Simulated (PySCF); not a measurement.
CF4, triplet, at the geometry of the source list (a higher spin typed on purpose: for a closed-shell molecule this is an excited state); B3LYP/3-21G run with PySCF.

Input for PySCF:
```python
from pyscf import gto, scf, dft

mol = gto.M(
    atom='''
F    -0.036500   -1.030700   -0.814500
C     0.000000    0.000000   -0.000000
F    -0.138600    1.109300   -0.690800
F    -0.977100   -0.097100    0.873400
F     1.152200    0.018400    0.631800
''',
    basis='3-21g',
    charge=0,
    spin=2,
    verbose=4,
)

mf = dft.UKS(mol)
mf.xc = 'b3lyp'
mf.kernel()
mo_i, mo_e, stable_i, stable_e = mf.stability(internal=True, external=False, return_status=True, nroots=6, tol=1e-6)
print('internally stable:', stable_i, ' externally stable:', stable_e)
if not stable_i:
    umf = mf.copy()
    umf.scf_summary = {}
    umf.kernel(umf.make_rdm1(mo_i, mf.mo_occ))
```

Problem. Write the output that PySCF gives for this input, abridged.

Solution. 
```
PySCF version 2.14.0

[INPUT] verbose = 4
[INPUT] num. atoms = 5
[INPUT] num. electrons = 42
[INPUT] charge = 0
[INPUT] spin (= nelec alpha-beta = 2S) = 2
[INPUT] symmetry False subgroup None
[INPUT] Mole.unit = angstrom
[INPUT] Symbol           X                Y                Z      unit          X                Y                Z       unit  Magmom
[INPUT]  1 F     -0.036500000000  -1.030700000000  -0.814500000000 AA   -0.068975003547  -1.947740716589  -1.539181928458 Bohr   0.0
[INPUT]  2 C      0.000000000000   0.000000000000   0.000000000000 AA    0.000000000000   0.000000000000   0.000000000000 Bohr   0.0
[INPUT]  3 F     -0.138600000000   1.109300000000  -0.690800000000 AA   -0.261916040865   2.096273189980  -1.305422806850 Bohr   0.0
[INPUT]  4 F     -0.977100000000  -0.097100000000   0.873400000000 AA   -1.846451396313  -0.183492406695   1.650486797195 Bohr   0.0
[INPUT]  5 F      1.152200000000   0.018400000000   0.631800000000 AA    2.177342440724   0.034770960692   1.193928965500 Bohr   0.0

nuclear repulsion = 206.817744353436
number of shells = 25
number of NR pGTOs = 75
number of NR cGTOs = 45
basis = 3-21g
ecp = {}

******** <class 'pyscf.dft.uks.UKS'> ********
method = UKS
initial guess = minao
damping factor = 0
level_shift factor = 0
DIIS = <class 'pyscf.scf.diis.CDIIS'>
diis_start_cycle = 1
diis_space = 8
diis_damp = 0
SCF conv_tol = 1e-09
SCF conv_tol_grad = None
SCF max_cycles = 50
direct_scf = True
direct_scf_tol = 1e-13
number electrons alpha = 22  beta = 20
XC library pyscf.dft.libxc version 7.1.2
    S. Lehtola, C. Steigemann, M. J. T. Oliveira, and M. A. L. Marques,  SoftwareX 7, 1–5 (2018)
XC functionals = b3lyp
    P. J. Stephens, F. J. Devlin, C. F. Chabalowski, and M. J. Frisch,  J. Phys. Chem. 98, 11623 (1994)
radial grids:
    Treutler-Ahlrichs [JCP 102, 346 (1995); DOI:10.1063/1.469408] (M4) radial grids

becke partition: Becke, JCP 88, 2547 (1988); DOI:10.1063/1.454033
pruning grids: <function nwchem_prune>
grids dens level: 3
symmetrized grids: False
atomic radii adjust function: <function treutler_atomic_radii_adjust>
small_rho_cutoff = 0
Set gradient conv threshold to 3.16228e-05
tot grids = 71168
init E= -435.780659846004

cycle= 1 E= -434.440490165627  delta_E= 1.34  |g|= 0.551  |ddm|= 4.36

cycle= 2 E= -434.189242712594  delta_E= 0.251  |g|= 1.01  |ddm|= 2.35

cycle= 3 E= -434.455501381032  delta_E= -0.266  |g|= 0.511  |ddm|= 2.54

cycle= 4 E= -434.554610702461  delta_E= -0.0991  |g|= 0.0599  |ddm|=  1.3

cycle= 5 E= -434.548972586406  delta_E= 0.00564  |g|= 0.144  |ddm|= 0.396

cycle= 6 E= -434.55699179983  delta_E= -0.00802  |g|= 0.0259  |ddm|= 0.309

cycle= 7 E= -434.557457536169  delta_E= -0.000466  |g|= 0.0133  |ddm|= 0.0861

cycle= 8 E= -434.558750255621  delta_E= -0.00129  |g|= 0.0165  |ddm|= 0.289

cycle= 9 E= -434.558854363542  delta_E= -0.000104  |g|= 0.0166  |ddm|= 0.0233

cycle= 10 E= -434.555549977453  delta_E= 0.0033  |g|= 0.0154  |ddm|= 0.857

cycle= 11 E= -434.554474551563  delta_E= 0.00108  |g|= 0.0103  |ddm|= 0.58

cycle= 12 E= -434.554437986463  delta_E= 3.66e-05  |g|= 0.00862  |ddm|= 0.243

cycle= 13 E= -434.5547554915  delta_E= -0.000318  |g|= 0.00889  |ddm|= 0.167

cycle= 14 E= -434.55480808049  delta_E= -5.26e-05  |g|= 0.00678  |ddm|= 0.279

cycle= 15 E= -434.554829896868  delta_E= -2.18e-05  |g|= 0.0054  |ddm|= 0.0151

cycle= 16 E= -434.555018911419  delta_E= -0.000189  |g|= 0.00617  |ddm|= 0.179

cycle= 17 E= -434.554914410458  delta_E= 0.000105  |g|= 0.00586  |ddm|= 0.137

cycle= 18 E= -434.554947518991  delta_E= -3.31e-05  |g|= 0.00587  |ddm|= 0.0219

cycle= 19 E= -434.555027847436  delta_E= -8.03e-05  |g|= 0.00578  |ddm|= 0.0721

cycle= 20 E= -434.554955816372  delta_E= 7.2e-05  |g|= 0.00506  |ddm|= 0.089

cycle= 21 E= -434.555090346405  delta_E= -0.000135  |g|= 0.00441  |ddm|= 0.31

cycle= 22 E= -434.555101043243  delta_E= -1.07e-05  |g|= 0.00232  |ddm|= 0.144

cycle= 23 E= -434.555166139575  delta_E= -6.51e-05  |g|= 0.00373  |ddm|= 0.107

cycle= 24 E= -434.555172011655  delta_E= -5.87e-06  |g|= 0.00179  |ddm|= 0.0603

cycle= 25 E= -434.555178346254  delta_E= -6.33e-06  |g|= 0.0021  |ddm|= 0.0248

cycle= 26 E= -434.555184099519  delta_E= -5.75e-06  |g|= 0.002  |ddm|= 0.018

cycle= 27 E= -434.555185286034  delta_E= -1.19e-06  |g|= 0.00174  |ddm|= 0.00977

cycle= 28 E= -434.555183351963  delta_E= 1.93e-06  |g|= 0.00167  |ddm|= 0.00742

cycle= 29 E= -434.555194927413  delta_E= -1.16e-05  |g|= 0.00139  |ddm|= 0.0342

cycle= 30 E= -434.555194364734  delta_E= 5.63e-07  |g|= 0.00135  |ddm|= 0.00488

cycle= 31 E= -434.555199045947  delta_E= -4.68e-06  |g|= 0.00137  |ddm|= 0.0078

cycle= 32 E= -434.555205570067  delta_E= -6.52e-06  |g|= 0.00142  |ddm|= 0.0121

cycle= 33 E= -434.555190948894  delta_E= 1.46e-05  |g|= 0.00141  |ddm|= 0.0311

cycle= 34 E= -434.555196722385  delta_E= -5.77e-06  |g|= 0.00124  |ddm|= 0.0217

cycle= 35 E= -434.555239889173  delta_E= -4.32e-05  |g|= 0.00147  |ddm|= 0.0924

cycle= 36 E= -434.555205380416  delta_E= 3.45e-05  |g|= 0.00135  |ddm|= 0.07

cycle= 37 E= -434.55519026759  delta_E= 1.51e-05  |g|= 0.00157  |ddm|= 0.0456

cycle= 38 E= -434.555199454538  delta_E= -9.19e-06  |g|= 0.0016  |ddm|= 0.0189

cycle= 39 E= -434.555184140683  delta_E= 1.53e-05  |g|= 0.00142  |ddm|= 0.0361

cycle= 40 E= -434.55514914971  delta_E= 3.5e-05  |g|= 0.00146  |ddm|= 0.0668

cycle= 41 E= -434.555172448287  delta_E= -2.33e-05  |g|= 0.00155  |ddm|= 0.0537

cycle= 42 E= -434.555144138423  delta_E= 2.83e-05  |g|= 0.00152  |ddm|= 0.0643

cycle= 43 E= -434.5551302255  delta_E= 1.39e-05  |g|= 0.00146  |ddm|= 0.0402

cycle= 44 E= -434.555163633187  delta_E= -3.34e-05  |g|= 0.00137  |ddm|= 0.0723

cycle= 45 E= -434.555157021265  delta_E= 6.61e-06  |g|= 0.00134  |ddm|= 0.019

cycle= 46 E= -434.555138183838  delta_E= 1.88e-05  |g|= 0.00168  |ddm|= 0.0427

cycle= 47 E= -434.555163590356  delta_E= -2.54e-05  |g|= 0.0014  |ddm|= 0.0547

cycle= 48 E= -434.555149113675  delta_E= 1.45e-05  |g|= 0.00138  |ddm|= 0.0401

cycle= 49 E= -434.555112275054  delta_E= 3.68e-05  |g|= 0.00149  |ddm|= 0.0809

cycle= 50 E= -434.55507066875  delta_E= 4.16e-05  |g|= 0.00142  |ddm|= 0.149
SCF not converged.
SCF energy = -434.55507066875 after 50 cycles  <S^2> = 2.0028064  2S+1 = 3.0018703
uhf_internal: lowest eigs of H = [-0.04850561 -0.03387314 -0.00829328  0.02039208  0.03568962  0.07714769]
<class 'pyscf.dft.uks.UKS'> wavefunction has an internal instability
internally stable: False  externally stable: None

******** <class 'pyscf.dft.uks.UKS'> ********
method = UKS
initial guess = minao
damping factor = 0
level_shift factor = 0
DIIS = <class 'pyscf.scf.diis.CDIIS'>
diis_start_cycle = 1
diis_space = 8
diis_damp = 0
SCF conv_tol = 1e-09
SCF conv_tol_grad = None
SCF max_cycles = 50
direct_scf = True
direct_scf_tol = 1e-13
number electrons alpha = 22  beta = 20
XC library pyscf.dft.libxc version 7.1.2
    S. Lehtola, C. Steigemann, M. J. T. Oliveira, and M. A. L. Marques,  SoftwareX 7, 1–5 (2018)
XC functionals = b3lyp
    P. J. Stephens, F. J. Devlin, C. F. Chabalowski, and M. J. Frisch,  J. Phys. Chem. 98, 11623 (1994)
radial grids:
    Treutler-Ahlrichs [JCP 102, 346 (1995); DOI:10.1063/1.469408] (M4) radial grids

becke partition: Becke, JCP 88, 2547 (1988); DOI:10.1063/1.454033
pruning grids: <function nwchem_prune>
grids dens level: 3
symmetrized grids: False
atomic radii adjust function: <function treutler_atomic_radii_adjust>
small_rho_cutoff = 0
Set gradient conv threshold to 3.16228e-05
init E= -434.559717351229

cycle= 1 E= -434.561754692842  delta_E= -0.00204  |g|= 0.0894  |ddm|= 0.488

cycle= 2 E= -434.547808363328  delta_E= 0.0139  |g|= 0.224  |ddm|= 0.265

cycle= 3 E= -434.565451206929  delta_E= -0.0176  |g|= 0.037  |ddm|= 0.333

cycle= 4 E= -434.566068555944  delta_E= -0.000617  |g|= 0.0146  |ddm|= 0.0634

cycle= 5 E= -434.566378503853  delta_E= -0.00031  |g|= 0.0109  |ddm|= 0.106

cycle= 6 E= -434.566789711895  delta_E= -0.000411  |g|= 0.00638  |ddm|= 0.197

cycle= 7 E= -434.566942760239  delta_E= -0.000153  |g|= 0.00365  |ddm|= 0.138

cycle= 8 E= -434.566993602698  delta_E= -5.08e-05  |g|= 0.00133  |ddm|= 0.113

cycle= 9 E= -434.566999854862  delta_E= -6.25e-06  |g|= 0.00148  |ddm|= 0.0218

cycle= 10 E= -434.567004000744  delta_E= -4.15e-06  |g|= 0.00068  |ddm|= 0.0214

cycle= 11 E= -434.567006574998  delta_E= -2.57e-06  |g|= 0.000499  |ddm|= 0.0217

cycle= 12 E= -434.567007105857  delta_E= -5.31e-07  |g|= 0.00028  |ddm|= 0.00521

cycle= 13 E= -434.56700741871  delta_E= -3.13e-07  |g|= 0.000192  |ddm|= 0.00328

cycle= 14 E= -434.567007969953  delta_E= -5.51e-07  |g|= 0.000116  |ddm|= 0.00917

cycle= 15 E= -434.567008303315  delta_E= -3.33e-07  |g|= 6.97e-05  |ddm|= 0.00893

cycle= 16 E= -434.567008344944  delta_E= -4.16e-08  |g|= 4.37e-05  |ddm|= 0.00251

cycle= 17 E= -434.56700834849  delta_E= -3.55e-09  |g|= 3.4e-05  |ddm|= 0.000565

cycle= 18 E= -434.567008367526  delta_E= -1.9e-08  |g|= 3.88e-05  |ddm|= 0.00132

cycle= 19 E= -434.567008385976  delta_E= -1.85e-08  |g|= 3.43e-05  |ddm|= 0.000672

cycle= 20 E= -434.567008391767  delta_E= -5.79e-09  |g|= 3.34e-05  |ddm|= 0.000276

cycle= 21 E= -434.56700839676  delta_E= -4.99e-09  |g|= 3.36e-05  |ddm|= 0.000246

cycle= 22 E= -434.567008380262  delta_E= 1.65e-08  |g|= 3.1e-05  |ddm|= 0.000485

cycle= 23 E= -434.567008364589  delta_E= 1.57e-08  |g|= 3.04e-05  |ddm|= 0.000627

cycle= 24 E= -434.567008287827  delta_E= 7.68e-08  |g|= 2.78e-05  |ddm|= 0.00313

cycle= 25 E= -434.567008229214  delta_E= 5.86e-08  |g|= 2.97e-05  |ddm|= 0.00371

cycle= 26 E= -434.567008036574  delta_E= 1.93e-07  |g|= 3.95e-05  |ddm|= 0.0195

cycle= 27 E= -434.567008034817  delta_E= 1.76e-09  |g|= 4.45e-05  |ddm|= 0.000257

cycle= 28 E= -434.567008040305  delta_E= -5.49e-09  |g|= 1.62e-05  |ddm|= 0.00122

cycle= 29 E= -434.567008033602  delta_E= 6.7e-09  |g|= 2.92e-05  |ddm|= 0.00418

cycle= 30 E= -434.567008035385  delta_E= -1.78e-09  |g|= 1.65e-05  |ddm|= 0.0014

cycle= 31 E= -434.56700803455  delta_E= 8.35e-10  |g|= 2.45e-06  |ddm|= 0.00086

Extra cycle  E= -434.567008034556  delta_E= -5.68e-12  |g|= 4e-06  |ddm|= 2.24e-05
converged SCF energy = -434.567008034556  <S^2> = 2.0036079  2S+1 = 3.0024043
```

The run did not converge; its last values are not results.
